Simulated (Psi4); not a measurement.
# C2H4O (oxirane) at B3LYP/def2-SVPD

Aim: the vertical ionisation energy of C2H4O (oxirane) at B3LYP/def2-SVPD, from 2 runs. 

The calculation is run with Psi4 1.11.

**The experiment to reproduce.**

NIST CCCBDB quotes, for the gas: dipole moment 1.89 D.

The results are compared with them further down.

## 1. The system as given

The species is C2H4O (7 atoms), meant as a singlet with charge 0. As SMILES, `C1CO1`. Geometry: relaxed at PBE0-D4/def2-TZVP.

Bond lengths: C1–C2 1.458 Å, C1–O3 1.416 Å, C2–O3 1.416 Å, C1–H4 1.087 Å, C1–H5 1.087 Å, C2–H6 1.087 Å, C2–H7 1.087 Å. Some angles: C1–C2–O3 59.0°, C2–C1–O3 59.0°, C1–O3–C2 62.0°, C1–C2–H6 119.5°, C1–C2–H7 119.5°, O3–C2–H6 115.3°, O3–C2–H7 115.3°, C2–C1–H4 119.5°, C2–C1–H5 119.5°, O3–C1–H4 115.3°.

## 2. Energy and gradient at B3LYP/def2-SVPD

File c2h4o.inp:

```
memory 1600 mb

molecule system {
  C     -0.604500    -0.272900    -0.303700
  C      0.650000     0.164200     0.297000
  O     -0.339900     1.100600    -0.086300
  H     -0.619200    -0.584700    -1.344900
  H     -1.378400    -0.703100     0.326900
  H      0.797000     0.054800     1.368500
  H      1.556200     0.173200    -0.303300
  symmetry c1
  no_reorient
  no_com
}

set {
  reference rks
  puream true
  e_convergence 1e-09
  d_convergence 1e-08
  scf_type pk
  dft_radial_points 99
  dft_spherical_points 590
}

energy_value, wavefunction = gradient('b3lyp/def2-SVPD', return_wfn=True)
oeprop(wavefunction, 'QUADRUPOLE', 'MULLIKEN_CHARGES', 'LOWDIN_CHARGES')
print_variables()
```

The run is started by

```bash
$ psi4 c2h4o.inp c2h4o.out -n 1
```

c2h4o.out (excerpt; [...] marks lines left out):

```text
[...]
  Running in c1 symmetry.
[...]
  Nuclear repulsion =   75.707398097894199
[...]
  Multiplicity = 1
[...]
  Nalpha       = 12
  Nbeta        = 12
[...]
    Number of basis functions: 95
[...]
   @RKS iter   1:  -153.50862982140424   -9.98927e-02   6.14843e-03 DIIS/ADIIS
[...]
   @RKS iter   9:  -153.68546320137204   -3.41061e-11   6.55685e-09 DIIS
[...]
    Orbital Energies [Eh]
    ---------------------
    Doubly Occupied:
       1A    -19.159564     2A    -10.245724     3A    -10.245445
       4A     -1.083227     5A     -0.673845     6A     -0.636760
       7A     -0.523826     8A     -0.494273     9A     -0.411570
      10A     -0.392745    11A     -0.326977    12A     -0.284682
[...]
  @RKS Final Energy:  -153.68546320137204
   => Energetics <=
    Nuclear Repulsion Energy =             75.7073980978941989
    One-Electron Energy =                -357.6829448048088693
    Two-Electron Energy =                 145.1934669671122151
    DFT Exchange-Correlation Energy =     -16.9033834615695966
    Empirical Dispersion Energy =           0.0000000000000000
    VV10 Nonlocal Energy =                  0.0000000000000000
    Total Energy =                       -153.6854632013720448
[...]
  -Total Gradient:
     Atom            X                  Y                   Z
    ------   -----------------  -----------------  -----------------
       1        0.002809564597     0.003903317984     0.001515622060
       2       -0.004490216682     0.001387472549    -0.001941354535
       3        0.002759833321    -0.008757302358     0.000624810734
       4        0.000449790858     0.001482250439     0.005270838734
       5        0.004149350652     0.002044717059    -0.002898406227
       6       -0.000983992110     0.000252404611    -0.005351777126
       7       -0.004692197927    -0.000319646491     0.002780743133
[...]
 Multipole Moments:
 ------------------------------------------------------------------------------------
     Multipole            Electronic (a.u.)      Nuclear  (a.u.)        Total (a.u.)
 ------------------------------------------------------------------------------------
 L = 1.  Multiply by 2.5417464519 to convert [e a0] to [Debye]
 Dipole X            :          4.1785451           -3.9506614            0.2278837
 Dipole Y            :        -14.1292307           13.4034495           -0.7257812
 Dipole Z            :          1.3435522           -1.2914388            0.0521134
 Magnitude           :                                                    0.7624993
 L = 2.  Multiply by 1.3450342976 to convert [e a0^2] to [Debye ang]
 Quadrupole XX       :        -52.1583587           39.2536453          -12.9047134
 Quadrupole XY       :          0.1445454            1.0064886            1.1510340
[...]
  Mulliken Charges: (a.u.)
   Center  Symbol    Alpha    Beta     Spin     Total
       1     C     2.60824  2.60824  0.00000  0.78352
       2     C     2.60832  2.60832  0.00000  0.78336
       3     O     4.30762  4.30762  0.00000 -0.61523
       4     H     0.61906  0.61906  0.00000 -0.23812
       5     H     0.61892  0.61892  0.00000 -0.23783
       6     H     0.61892  0.61892  0.00000 -0.23785
       7     H     0.61892  0.61892  0.00000 -0.23784
   Total alpha = 12.00000, Total beta = 12.00000, Total charge = -0.00000
  Lowdin Charges: (a.u.)
[...]
```

It took 14 s on 1 thread of Intel Xeon 6975P-C (Granite Rapids), shared host; peak memory 0.73 GiB.

## 3. The doublet cation: the energy at UB3LYP/def2-SVPD

File c2h4o.xyz:

```xyz
7
C2H4O
C     -0.604500    -0.272900    -0.303700
C      0.650000     0.164200     0.297000
O     -0.339900     1.100600    -0.086300
H     -0.619200    -0.584700    -1.344900
H     -1.378400    -0.703100     0.326900
H      0.797000     0.054800     1.368500
H      1.556200     0.173200    -0.303300
```

File run.py:

```python
import psi4

psi4.set_memory(1600000000)
psi4.set_num_threads(1)
psi4.set_output_file('psi4.out', False)

with open('c2h4o.xyz') as f:
    atoms = ''.join(f.readlines()[2:])
mol = psi4.geometry('1 2\n' + atoms + 'symmetry c1\nno_reorient\nno_com')

psi4.set_options({
    'basis': 'def2-SVPD',
    'reference': 'uks',
    'puream': True,
    'e_convergence': 1e-09,
    'd_convergence': 1e-08,
    'scf_type': 'pk',
    'dft_radial_points': 99,
    'dft_spherical_points': 590,
    'maxiter': 100,
})

e_tot, wfn = psi4.energy("B3LYP", return_wfn=True)
psi4.oeprop(wfn, "WIBERG_LOWDIN_INDICES", "QUADRUPOLE", "LOWDIN_CHARGES", title="B3LYP")
print('E =', round(e_tot, 9))
```

The run is started by

```bash
$ python run.py
```

psi4.out (excerpt; [...] marks lines left out):

```text
[...]
  Running in c1 symmetry.
[...]
  Nuclear repulsion =   75.707398097894199
[...]
  Multiplicity = 2
[...]
  Nalpha       = 12
  Nbeta        = 11
[...]
    Number of basis functions: 95
[...]
   @UKS iter   1:  -153.21430886903102    1.94428e-01   4.27767e-03 DIIS/ADIIS
[...]
   @UKS iter  12:  -153.29296739064799   -2.81375e-12   4.16494e-09 DIIS
[...]
   @S^2 Observed:                7.538353956E-01
[...]
  @UKS Final Energy:  -153.29296739064799
   => Energetics <=
    Nuclear Repulsion Energy =             75.7073980978941989
    One-Electron Energy =                -350.0355997770125214
    Two-Electron Energy =                 137.6499405872369834
    DFT Exchange-Correlation Energy =     -16.6147062987666700
    Empirical Dispersion Energy =           0.0000000000000000
    VV10 Nonlocal Energy =                  0.0000000000000000
    Total Energy =                       -153.2929673906479877
  UHF NO Occupations:
  HONO-2 :   10  A 1.9994439
  HONO-1 :   11  A 1.9993256
[...]
 Multipole Moments:
 ------------------------------------------------------------------------------------
     Multipole            Electronic (a.u.)      Nuclear  (a.u.)        Total (a.u.)
 ------------------------------------------------------------------------------------
 L = 1.  Multiply by 2.5417464519 to convert [e a0] to [Debye]
 Dipole X            :          3.9840914           -3.9506614            0.0334300
 Dipole Y            :        -13.4754843           13.4034495           -0.0720349
 Dipole Z            :          1.2829923           -1.2914388           -0.0084465
 Magnitude           :                                                    0.0798619
 L = 2.  Multiply by 1.3450342976 to convert [e a0^2] to [Debye ang]
 Quadrupole XX       :        -47.7516833           39.2536453           -8.4980380
 Quadrupole XY       :          0.0805549            1.0064886            1.0870434
[...]
```

The script printed:

```text
E = -153.292967391
```

It took 21 s on 1 thread of Intel Xeon 6975P-C (Granite Rapids), shared host; peak memory 0.73 GiB.

## 4. Outcome

Level: B3LYP/def2-SVPD.

| quantity | value |
| --- | --- |
| singlet C2H4O: total energy | -153.68546 Eh |
| singlet C2H4O: dipole moment | 1.94 D |
| singlet C2H4O: HOMO energy | -7.75 eV |
| singlet C2H4O: LUMO energy | 0.64 eV |
| singlet C2H4O: HOMO–LUMO gap | 8.39 eV |
| singlet C2H4O: largest force on an atom | 0.473 eV/Å |
| doublet cation: total energy | -153.29297 Eh |
| doublet cation: HOMO energy (highest over α and β) | -17.07 eV |
| doublet cation: LUMO energy (lowest over α and β) | -13.63 eV |
| doublet cation: ⟨S²⟩ | 0.754 |
| vertical ionisation energy (to the doublet cation) | 10.680 eV |

In words: Removing an electron at fixed nuclei costs 10.68 eV (1030 kJ/mol). The largest force (singlet C2H4O) is 0.47 eV/Å: the shape isn't a stationary point for this species at this level. −ε(HOMO) before ionisation, 7.75 eV, is 2.93 eV below this ionisation energy. At B3LYP/def2-SVPD: Experiment gives 1.89 D for the dipole moment (NIST CCCBDB), so the computed value is 0.05 D (2.5 %) too high.
